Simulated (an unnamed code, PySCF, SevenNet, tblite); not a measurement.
How well does each level of theory give the lattice constant a of zinc-blende AlAs?

Reference value: 5.649 Å (measured, static lattice: zero-point anharmonic expansion removed; as tabulated in Mejia-Rodriguez and Trickey (2018), arXiv:1807.09216).

```tsv
level (code)	value (Å)
GFN1-xTB (tblite)	5.580
SevenNet-l3i5	5.735
LDA (unnamed code)	5.629
PBE (unnamed code)	5.728
PBE-D3(BJ) (unnamed code)	5.665
rVV10 (unnamed code)	…
HSE06 (unnamed code)	5.682
Hartree–Fock (PySCF)	…
MP2 (PySCF)	…
```

Task: Complete the blanks.

Result: 
- rVV10 (unnamed code), value (Å): 5.751
- Hartree–Fock (PySCF), value (Å): 5.718 ± 0.02
- MP2 (PySCF), value (Å): 5.620 ± 0.02

Errors against the reference: GFN1-xTB -1.22 %, SevenNet-l3i5 +1.52 %, LDA -0.35 %, PBE +1.40 %, PBE-D3(BJ) +0.28 %, rVV10 +1.81 %, HSE06 +0.58 %, Hartree–Fock +1.22 %, MP2 -0.51 %.

Once the reference is moved by up to 0.10 % (a margin picked here for doubts on the reference and the settings) and values within 0.10 % count as equal, the nearest by printed value can be PBE-D3(BJ) (+0.28 %) or LDA (-0.35 %); the ± on MP2 (-0.51 %) is wide enough that it could be the nearest too. Of all levels rVV10 (+1.81 %) misses by most. Within 1 % by printed value: LDA, PBE-D3(BJ), HSE06, MP2; Hartree–Fock could be as well, within its ±.

A ± on a computed value is a rough bar: the spread of its extrapolation, a floor set from checks against published values, or a statistical error. GFN1-xTB: the method was fitted mainly to molecules. GFN1-xTB: the run uses a supercell at the zone centre in place of a k mesh. Cutoffs and k meshes differ between the levels. The unnamed code's density-functional and Hartree–Fock values are scalar-relativistic unless marked +SOC, with PAW data made under PBE.

Machine-learned potentials (SevenNet-l3i5) are trained on DFT data: a solid inside that data is no test of them.

Differences are worked out from the printed values.
